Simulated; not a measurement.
# AlPH (quartet): PBE, r2SCAN, PBE0, B3LYP, wB97M-V, B2PLYP over vertical spin and charge gaps, cc-pVDZ

Aim: run AlPH (quartet) with these functionals over vertical spin and charge gaps, and hold them against the top wave-function level at the same points.

The runs use an electronic-structure code, Gaussian basis; cc-pVDZ, all electrons in the functionals, frozen cores in the correlation of double hybrids and RPA.

Plan: PBE, r2SCAN, PBE0, B3LYP, wB97M-V, B2PLYP, at charge 0, quartet; charge 0, doublet; charge 0, sextet; charge 1, triplet; charge 1, quintet.

15 further runs of the same task are left out: 10 for a known fault of the program, 5 set aside as unsound or not needed.

### 1 The system

The geometry is a PBE0/def2-TZVP stationary point (not a proven minimum).

3 atoms, charge 0, spin multiplicity 4.

Atoms are counted from 1 here; the program's logs count them from 0.

Bond lengths: Al1–P2 2.386 Å, Al1–H3 1.614 Å. Angles: P2–Al1–H3 114.3°.

No dispersion term is added; wB97M-V holds VV10 nonlocal correlation. B3LYP takes the VWN-RPA correlation.

The geometry shown and the zero of energy belong to the point charge 0, quartet. The yardstick, UCCSDTQ, and other wave-function levels (R restricted, U unrestricted, valence and pair active spaces) come from earlier runs.

### 2 PBE, charge 0, quartet

File in.yaml:

```yaml
crystal:
  periodic: [false, false, false]
  atoms:
    - {symbol: Al, position_ang: [0.000000, -0.107696, 1.237712]}
    - {symbol: P, position_ang: [0.000000, 0.051009, -1.143237]}
    - {symbol: H, position_ang: [0.000000, 1.315423, 1.999097]}
basis:
  gaussian: {orbitals: cc-pVDZ}
magnetization: {spin_polarized: true, initial_magnetization: 3}
hamiltonian: {xc: {name: PBE}}
output: {orbitals: {seedname: orbitals}}
```

The run is started by

```sh
dft run in.yaml --threads 1 --pin off --events-out ev --progress --plain --max-ram 3968MiB --backend cpu
```

The program printed (excerpt; [...] marks lines left out):

```text
Functional definition: PBE
  name "PBE"
  cite "Perdew, Burke & Ernzerhof, Phys. Rev. Lett. 77, 3865 (1996) doi:10.1103/PhysRevLett.77.3865"
  parent pbe
[...]
416 factors; integrals over basis functions are off by at most 1.0e-3 eV
[...]
mean field -15890.84759225 eV, -583.9778778120 hartree, gradient 4.7e-5 eV, S^2 3.754288; 3 other end points of the search recorded, 0 dependent functions left out
reference -15890.84762726 eV, -583.9778790986 hartree; 16, 13 occupied and 25, 28 virtual orbitals, 416 factors
Total energy: -15890.84762726 eV, -583.9778790986 hartree
```

It took 1.2 s on 1 thread of AMD EPYC 7R13, shared host.

From the report: ⟨S²⟩ of the determinant 3.754 (pure quartet: 3.75).

### 3 PBE, charge 0, doublet

in.yaml, as its differences from that of step 2:

```diff
@@ -8,3 +8,3 @@
   gaussian: {orbitals: cc-pVDZ}
-magnetization: {spin_polarized: true, initial_magnetization: 3}
+magnetization: {spin_polarized: true, initial_magnetization: 1}
 hamiltonian: {xc: {name: PBE}}
```

Same command.

The program printed (excerpt; [...] marks lines left out):

```text
Functional definition: PBE
  name "PBE"
  cite "Perdew, Burke & Ernzerhof, Phys. Rev. Lett. 77, 3865 (1996) doi:10.1103/PhysRevLett.77.3865"
  parent pbe
[...]
416 factors; integrals over basis functions are off by at most 1.0e-3 eV
[...]
mean field -15891.18693902 eV, -583.9903485757 hartree, gradient 5.4e-6 eV, S^2 1.247122; 13 other end points of the search recorded, 0 dependent functions left out
reference -15891.18697180 eV, -583.9903497802 hartree; 15, 14 occupied and 26, 27 virtual orbitals, 416 factors
Total energy: -15891.18697180 eV, -583.9903497802 hartree
```

Wall time 6.5 s (1 thread of AMD EPYC 7R13, shared host).

From the report: ⟨S²⟩ of the determinant 1.247 (pure doublet: 0.75).

From charge 0, quartet: -32.7 kJ/mol.

### 4 PBE, charge 0, sextet

in.yaml, as its differences from that of step 3:

```diff
@@ -8,3 +8,3 @@
   gaussian: {orbitals: cc-pVDZ}
-magnetization: {spin_polarized: true, initial_magnetization: 1}
+magnetization: {spin_polarized: true, initial_magnetization: 5}
 hamiltonian: {xc: {name: PBE}}
```

Same command.

The program printed (excerpt; [...] marks lines left out):

```text
Functional definition: PBE
  name "PBE"
  cite "Perdew, Burke & Ernzerhof, Phys. Rev. Lett. 77, 3865 (1996) doi:10.1103/PhysRevLett.77.3865"
  parent pbe
[...]
416 factors; integrals over basis functions are off by at most 1.0e-3 eV
[...]
mean field -15887.36508235 eV, -583.8498979335 hartree, gradient 1.7e-5 eV, S^2 8.752179; 0 other end points of the search recorded, 0 dependent functions left out
reference -15887.36511961 eV, -583.8498993027 hartree; 17, 12 occupied and 24, 29 virtual orbitals, 416 factors
Total energy: -15887.36511961 eV, -583.8498993027 hartree
```

Wall time 0.72 s (1 thread of AMD EPYC 7R13, shared host).

From the report: ⟨S²⟩ of the determinant 8.752 (pure sextet: 8.75).

From charge 0, quartet: +336.0 kJ/mol.

### 5 PBE, charge 1, triplet

in.yaml, as its differences from that of step 4:

```diff
@@ -8,3 +8,4 @@
   gaussian: {orbitals: cc-pVDZ}
-magnetization: {spin_polarized: true, initial_magnetization: 5}
+total_charge: 1
+magnetization: {spin_polarized: true, initial_magnetization: 2}
 hamiltonian: {xc: {name: PBE}}
```

Same command.

The program printed (excerpt; [...] marks lines left out):

```text
Functional definition: PBE
  name "PBE"
  cite "Perdew, Burke & Ernzerhof, Phys. Rev. Lett. 77, 3865 (1996) doi:10.1103/PhysRevLett.77.3865"
  parent pbe
[...]
416 factors; integrals over basis functions are off by at most 1.0e-3 eV
[...]
mean field -15883.46487922 eV, -583.7065681120 hartree, gradient 1.7e-5 eV, S^2 2.015335; 3 other end points of the search recorded, 0 dependent functions left out
reference -15883.46491470 eV, -583.7065694162 hartree; 15, 13 occupied and 26, 28 virtual orbitals, 416 factors
Total energy: -15883.46491470 eV, -583.7065694162 hartree
```

It took 1.2 s on 1 thread of AMD EPYC 7R13, shared host.

From the report: ⟨S²⟩ of the determinant 2.015 (pure triplet: 2.00).

From charge 0, quartet: +712.3 kJ/mol.

### 6 PBE, charge 1, quintet

in.yaml, as its differences from that of step 5:

```diff
@@ -9,3 +9,3 @@
 total_charge: 1
-magnetization: {spin_polarized: true, initial_magnetization: 2}
+magnetization: {spin_polarized: true, initial_magnetization: 4}
 hamiltonian: {xc: {name: PBE}}
```

Same command.

The program printed (excerpt; [...] marks lines left out):

```text
Functional definition: PBE
  name "PBE"
  cite "Perdew, Burke & Ernzerhof, Phys. Rev. Lett. 77, 3865 (1996) doi:10.1103/PhysRevLett.77.3865"
  parent pbe
[...]
416 factors; integrals over basis functions are off by at most 1.0e-3 eV
[...]
mean field -15881.66217210 eV, -583.6403198475 hartree, gradient 3.5e-5 eV, S^2 6.004416; 0 other end points of the search recorded, 0 dependent functions left out
reference -15881.66220873 eV, -583.6403211935 hartree; 16, 12 occupied and 25, 29 virtual orbitals, 416 factors
Total energy: -15881.66220873 eV, -583.6403211935 hartree
```

Run time: 0.67 s. Hardware: 1 thread of AMD EPYC 7R13, shared host.

From the report: ⟨S²⟩ of the determinant 6.004 (pure quintet: 6.00).

From charge 0, quartet: +886.3 kJ/mol.

### 7 r2SCAN, charge 0, quartet

File in.yaml:

```yaml
crystal:
  periodic: [false, false, false]
  atoms:
    - {symbol: Al, position_ang: [0.000000, -0.107696, 1.237712]}
    - {symbol: P, position_ang: [0.000000, 0.051009, -1.143237]}
    - {symbol: H, position_ang: [0.000000, 1.315423, 1.999097]}
basis:
  gaussian: {orbitals: cc-pVDZ}
magnetization: {spin_polarized: true, initial_magnetization: 3}
hamiltonian: {xc: {name: r2SCAN}}
output: {forces: true}
```

The command is unchanged.

The program printed:

```text
Functional definition: r2SCAN
  name "r2SCAN"
  cite "Furness, Kaplan, Ning, Perdew & Sun, J. Phys. Chem. Lett. 11, 8208 (2020) doi:10.1021/acs.jpclett.0c02405"
  cite "Furness, Kaplan, Ning, Perdew & Sun, J. Phys. Chem. Lett. 11, 9248 (2020) doi:10.1021/acs.jpclett.0c03077"
  parent r2scan
  parameter k0 = 0.174
  parameter k1 = 0.065
  parameter a1 = 4.9479
  exchange = r2scan_x(k0 = k0, k1 = k1, a1 = a1)
  correlation = r2scan_c
416 factors; integrals over basis functions are off by at most 1.0e-3 eV
mean field evaluation 1: about -15896.9197 eV, gradient 7.4e0 eV
mean field evaluation 2: about -15897.2632 eV, gradient 4.7e0 eV
mean field evaluation 4: about -15897.5116 eV, gradient 5.0e-1 eV
mean field evaluation 8: about -15897.5125 eV, gradient 1.1e-2 eV
mean field evaluation 16: about -15896.4820 eV, gradient 5.0e0 eV
mean field -15897.51249061 eV, -584.2228083089 hartree, gradient 9.0e-5 eV, S^2 3.759072; 1 other end points of the search recorded, 0 dependent functions left out
the calculation of the forces begins
reference -15897.51250317 eV, -584.2228087705 hartree; 16, 13 occupied and 25, 28 virtual orbitals, 416 factors
Total energy: -15897.51250317 eV, -584.2228087705 hartree
Atom 0 at     0.000000    -0.107696     1.237712 Å, force    -0.000000    -0.151753     0.188650 eV/Å
Atom 1 at     0.000000     0.051009    -1.143237 Å, force     0.000000     0.031029    -0.226608 eV/Å
Atom 2 at     0.000000     1.315423     1.999097 Å, force     0.000000     0.120724     0.037957 eV/Å
Dipole moment:    -0.000000    -0.114562     0.128826 e Å
```

Run time: 1.8 s. Hardware: 1 thread of AMD EPYC 7R13, shared host.

From the report: ⟨S²⟩ of the determinant 3.759 (pure quartet: 3.75).

### 8 r2SCAN, charge 0, doublet

in.yaml, as its differences from that of step 7:

```diff
@@ -8,4 +8,3 @@
   gaussian: {orbitals: cc-pVDZ}
-magnetization: {spin_polarized: true, initial_magnetization: 3}
+magnetization: {spin_polarized: true, initial_magnetization: 1}
 hamiltonian: {xc: {name: r2SCAN}}
-output: {forces: true}
```

Same command.

The program printed (excerpt; [...] marks lines left out):

```text
Functional definition: r2SCAN
  name "r2SCAN"
  cite "Furness, Kaplan, Ning, Perdew & Sun, J. Phys. Chem. Lett. 11, 8208 (2020) doi:10.1021/acs.jpclett.0c02405"
  cite "Furness, Kaplan, Ning, Perdew & Sun, J. Phys. Chem. Lett. 11, 9248 (2020) doi:10.1021/acs.jpclett.0c03077"
  parent r2scan
[...]
416 factors; integrals over basis functions are off by at most 1.0e-3 eV
[...]
mean field -15897.77792498 eV, -584.2325628423 hartree, gradient 8.8e-6 eV, S^2 1.420201; 12 other end points of the search recorded, 0 dependent functions left out
reference -15897.77793739 eV, -584.2325632983 hartree; 15, 14 occupied and 26, 27 virtual orbitals, 416 factors
Total energy: -15897.77793739 eV, -584.2325632983 hartree
```

Wall time 15 s (1 thread of AMD EPYC 7R13, shared host).

From the report: ⟨S²⟩ of the determinant 1.420 (pure doublet: 0.75). The determinant is far from a pure spin state, so its energy mixes those of several spin states (harmless only where they are near-degenerate, as at dissociation).

From charge 0, quartet: -25.6 kJ/mol.

### 9 r2SCAN, charge 0, sextet

in.yaml, as its differences from that of step 8:

```diff
@@ -8,3 +8,4 @@
   gaussian: {orbitals: cc-pVDZ}
-magnetization: {spin_polarized: true, initial_magnetization: 1}
+magnetization: {spin_polarized: true, initial_magnetization: 5}
 hamiltonian: {xc: {name: r2SCAN}}
+output: {forces: true}
```

Same command.

The program printed:

```text
Functional definition: r2SCAN
  name "r2SCAN"
  cite "Furness, Kaplan, Ning, Perdew & Sun, J. Phys. Chem. Lett. 11, 8208 (2020) doi:10.1021/acs.jpclett.0c02405"
  cite "Furness, Kaplan, Ning, Perdew & Sun, J. Phys. Chem. Lett. 11, 9248 (2020) doi:10.1021/acs.jpclett.0c03077"
  parent r2scan
  parameter k0 = 0.174
  parameter k1 = 0.065
  parameter a1 = 4.9479
  exchange = r2scan_x(k0 = k0, k1 = k1, a1 = a1)
  correlation = r2scan_c
416 factors; integrals over basis functions are off by at most 1.0e-3 eV
mean field evaluation 1: about -15893.2419 eV, gradient 7.9e0 eV
mean field evaluation 2: about -15889.8891 eV, gradient 1.7e1 eV
mean field evaluation 4: about -15894.0982 eV, gradient 5.7e-1 eV
mean field evaluation 8: about -15894.1013 eV, gradient 3.8e-2 eV
mean field evaluation 16: about -15894.1013 eV, gradient 3.9e-5 eV
mean field -15894.10127575 eV, -584.0974484751 hartree, gradient 3.9e-5 eV, S^2 8.755172; 0 other end points of the search recorded, 0 dependent functions left out
the calculation of the forces begins
reference -15894.10128851 eV, -584.0974489441 hartree; 17, 12 occupied and 24, 29 virtual orbitals, 416 factors
Total energy: -15894.10128851 eV, -584.0974489441 hartree
Atom 0 at     0.000000    -0.107696     1.237712 Å, force     0.000000    -1.114253     2.249611 eV/Å
Atom 1 at     0.000000     0.051009    -1.143237 Å, force     0.000000     0.483950    -2.000221 eV/Å
Atom 2 at     0.000000     1.315423     1.999097 Å, force    -0.000000     0.630302    -0.249391 eV/Å
Dipole moment:    -0.000000     0.068439    -0.597136 e Å
```

Wall time 1.9 s (1 thread of AMD EPYC 7R13, shared host).

From the report: ⟨S²⟩ of the determinant 8.755 (pure sextet: 8.75).

From charge 0, quartet: +329.1 kJ/mol.

### 10 r2SCAN, charge 1, triplet

in.yaml, as its differences from that of step 9:

```diff
@@ -8,4 +8,4 @@
   gaussian: {orbitals: cc-pVDZ}
-magnetization: {spin_polarized: true, initial_magnetization: 5}
+total_charge: 1
+magnetization: {spin_polarized: true, initial_magnetization: 2}
 hamiltonian: {xc: {name: r2SCAN}}
-output: {forces: true}
```

Launched as before.

The program printed (excerpt; [...] marks lines left out):

```text
Functional definition: r2SCAN
  name "r2SCAN"
  cite "Furness, Kaplan, Ning, Perdew & Sun, J. Phys. Chem. Lett. 11, 8208 (2020) doi:10.1021/acs.jpclett.0c02405"
  cite "Furness, Kaplan, Ning, Perdew & Sun, J. Phys. Chem. Lett. 11, 9248 (2020) doi:10.1021/acs.jpclett.0c03077"
  parent r2scan
[...]
416 factors; integrals over basis functions are off by at most 1.0e-3 eV
[...]
mean field -15889.93501620 eV, -583.9443412604 hartree, gradient 4.6e-6 eV, S^2 2.029197; 2 other end points of the search recorded, 0 dependent functions left out
reference -15889.93502915 eV, -583.9443417364 hartree; 15, 13 occupied and 26, 28 virtual orbitals, 416 factors
Total energy: -15889.93502915 eV, -583.9443417364 hartree
```

Wall time 2.2 s (1 thread of AMD EPYC 7R13, shared host).

From the report: ⟨S²⟩ of the determinant 2.029 (pure triplet: 2.00).

From charge 0, quartet: +731.1 kJ/mol.

### 11 r2SCAN, charge 1, quintet

in.yaml, as its differences from that of step 10:

```diff
@@ -9,3 +9,4 @@
 total_charge: 1
-magnetization: {spin_polarized: true, initial_magnetization: 2}
+magnetization: {spin_polarized: true, initial_magnetization: 4}
 hamiltonian: {xc: {name: r2SCAN}}
+output: {forces: true}
```

The command is unchanged.

The program printed:

```text
Functional definition: r2SCAN
  name "r2SCAN"
  cite "Furness, Kaplan, Ning, Perdew & Sun, J. Phys. Chem. Lett. 11, 8208 (2020) doi:10.1021/acs.jpclett.0c02405"
  cite "Furness, Kaplan, Ning, Perdew & Sun, J. Phys. Chem. Lett. 11, 9248 (2020) doi:10.1021/acs.jpclett.0c03077"
  parent r2scan
  parameter k0 = 0.174
  parameter k1 = 0.065
  parameter a1 = 4.9479
  exchange = r2scan_x(k0 = k0, k1 = k1, a1 = a1)
  correlation = r2scan_c
416 factors; integrals over basis functions are off by at most 1.0e-3 eV
mean field evaluation 1: about -15887.5798 eV, gradient 8.7e0 eV
mean field evaluation 2: about -15888.0457 eV, gradient 5.3e0 eV
mean field evaluation 4: about -15888.3065 eV, gradient 6.5e-1 eV
mean field evaluation 8: about -15888.3105 eV, gradient 2.2e-2 eV
mean field evaluation 16: about -15888.3105 eV, gradient 2.4e-5 eV
mean field -15888.31053432 eV, -583.8846426526 hartree, gradient 2.4e-5 eV, S^2 6.010518; 0 other end points of the search recorded, 0 dependent functions left out
the calculation of the forces begins
reference -15888.31054723 eV, -583.8846431271 hartree; 16, 12 occupied and 25, 29 virtual orbitals, 416 factors
Total energy: -15888.31054723 eV, -583.8846431271 hartree
Atom 0 at     0.000000    -0.107696     1.237712 Å, force     0.000000    -0.980272     1.738996 eV/Å
Atom 1 at     0.000000     0.051009    -1.143237 Å, force    -0.000000     0.419768    -1.504343 eV/Å
Atom 2 at     0.000000     1.315423     1.999097 Å, force    -0.000000     0.560504    -0.234654 eV/Å
Dipole moment:    -0.000000     0.004290     0.192972 e Å
```

Run time: 1.8 s. Hardware: 1 thread of AMD EPYC 7R13, shared host.

From the report: ⟨S²⟩ of the determinant 6.011 (pure quintet: 6.00).

From charge 0, quartet: +887.9 kJ/mol.

### 12 PBE0, charge 0, quartet

in.yaml, as its differences from that of step 11:

```diff
@@ -8,5 +8,4 @@
   gaussian: {orbitals: cc-pVDZ}
-total_charge: 1
-magnetization: {spin_polarized: true, initial_magnetization: 4}
-hamiltonian: {xc: {name: r2SCAN}}
-output: {forces: true}
+magnetization: {spin_polarized: true, initial_magnetization: 3}
+hamiltonian: {xc: {name: PBE0}}
+output: {forces: true, orbitals: {seedname: orbitals}}
```

The command is unchanged.

The program printed:

```text
Functional definition: PBE0
  name "PBE0"
  cite "Adamo & Barone, J. Chem. Phys. 110, 6158 (1999) doi:10.1063/1.478522"
  cite "Perdew, Burke & Ernzerhof, Phys. Rev. Lett. 77, 3865 (1996) doi:10.1103/PhysRevLett.77.3865"
  parent pbe
  parameter a = 0.25
  parameter kappa = 0.804
  parameter beta = 0.06672455060314922
  exchange = (1 - a)*pbe_x(kappa = kappa, mu = beta*pi^2/3) + a*exact_x
  correlation = pbe_c(beta = beta)
416 factors; integrals over basis functions are off by at most 1.0e-3 eV
mean field evaluation 1: about -15891.8785 eV, gradient 6.4e0 eV
mean field evaluation 2: about -15892.2588 eV, gradient 2.9e0 eV
mean field evaluation 4: about -15892.3484 eV, gradient 7.2e-1 eV
mean field evaluation 8: about -15892.3868 eV, gradient 4.0e-2 eV
mean field evaluation 16: about -15892.3869 eV, gradient 2.0e-4 eV
mean field -15892.38693206 eV, -584.0344475064 hartree, gradient 3.6e-5 eV, S^2 3.756649; 1 other end points of the search recorded, 0 dependent functions left out
the calculation of the forces begins
reference -15892.38695845 eV, -584.0344484763 hartree; 16, 13 occupied and 25, 28 virtual orbitals, 416 factors
Total energy: -15892.38695845 eV, -584.0344484763 hartree
Atom 0 at     0.000000    -0.107696     1.237712 Å, force    -0.000000    -0.149769     0.139501 eV/Å
Atom 1 at     0.000000     0.051009    -1.143237 Å, force     0.000000     0.018931    -0.200154 eV/Å
Atom 2 at     0.000000     1.315423     1.999097 Å, force     0.000000     0.130838     0.060653 eV/Å
Dipole moment:    -0.000000    -0.108972     0.125259 e Å
```

Run time: 1.2 s. Hardware: 1 thread of AMD EPYC 7R13, shared host.

From the report: ⟨S²⟩ of the determinant 3.757 (pure quartet: 3.75).

### 13 PBE0, charge 0, doublet

in.yaml, as its differences from that of step 12:

```diff
@@ -8,4 +8,4 @@
   gaussian: {orbitals: cc-pVDZ}
-magnetization: {spin_polarized: true, initial_magnetization: 3}
+magnetization: {spin_polarized: true, initial_magnetization: 1}
 hamiltonian: {xc: {name: PBE0}}
-output: {forces: true, orbitals: {seedname: orbitals}}
+output: {orbitals: {seedname: orbitals}}
```

The command is unchanged.

The program printed (excerpt; [...] marks lines left out):

```text
Functional definition: PBE0
  name "PBE0"
  cite "Adamo & Barone, J. Chem. Phys. 110, 6158 (1999) doi:10.1063/1.478522"
  cite "Perdew, Burke & Ernzerhof, Phys. Rev. Lett. 77, 3865 (1996) doi:10.1103/PhysRevLett.77.3865"
  parent pbe
[...]
416 factors; integrals over basis functions are off by at most 1.0e-3 eV
[...]
mean field -15892.61846344 eV, -584.0429561279 hartree, gradient 1.0e-6 eV, S^2 1.447507; 11 other end points of the search recorded, 0 dependent functions left out
reference -15892.61848845 eV, -584.0429570469 hartree; 15, 14 occupied and 26, 27 virtual orbitals, 416 factors
Total energy: -15892.61848845 eV, -584.0429570469 hartree
```

Run time: 7 s. Hardware: 1 thread of AMD EPYC 7R13, shared host.

From the report: ⟨S²⟩ of the determinant 1.448 (pure doublet: 0.75). The determinant is far from a pure spin state, so its energy mixes those of several spin states (harmless only where they are near-degenerate, as at dissociation).

From charge 0, quartet: -22.3 kJ/mol.

[end of part 1 of 3]
